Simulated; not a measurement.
According to the unnamed program at the PBEsol level (PAW), BaTiO3 in the cubic perovskite structure (Pm-3m) relaxes to a = 3.970 Å. Ba has 12 nearest neighbours from 2.81 Å (cuboctahedral); Ti has 6 nearest neighbours from 1.98 Å (octahedral). Its formation energy from the elements is -3.18 eV/atom, with no fitted shifts.

It is gapped at this level: 1.82 eV (indirect). The valence maximum lies at R and the conduction minimum at Γ. The screened hybrid HSE06 puts the gap at 3.26 eV. Gap from PBEsol with spin–orbit coupling: 1.80 eV.

The bulk modulus is 180 GPa. The relaxed-ion elastic constants in GPa are C11 = 319, C12 = 111, C44 = 126. The elastic constants imply a Debye temperature near 617 K. Perturbation theory gives ε∞ = 6.73. Born charges are Ba +2.78, Ti +7.34, O -3.37 e.

Measured, for comparison: gap (eV) 3.20 [temperature not stated; as given in Yu-ichiro Matsushita, Kazuma Nakamura, Atsushi Oshiyama, Physical Review B (2011), arXiv:1104.2769] against 1.82 (1.80 with spin–orbit coupling); HSE06 3.26; a (Å) 4.001 [high temperature; as given in Yubo Zhang, Jianwei Sun, John P. Perdew et al., Physical review. B. (2017), arXiv:1702.04817] against 3.970; B₀ (GPa) 162 [temperature not stated; as given in Yu-ichiro Matsushita, Kazuma Nakamura, Atsushi Oshiyama, Physical Review B (2011), arXiv:1104.2769] against 180. The calculation is for a static lattice.

This is a known high-temperature phase of the composition, computed here at zero pressure and temperature. The PBEsol relaxation kept the symmetry of its start; its stability against distortions is not shown here. No spin polarisation was allowed. The references are the lowest solids computed at this level, not always the standard phases (solids in place of the gases). Spin–orbit coupling is left out wherever it is not named.

Potentials: the later of the program's two PAW sets.
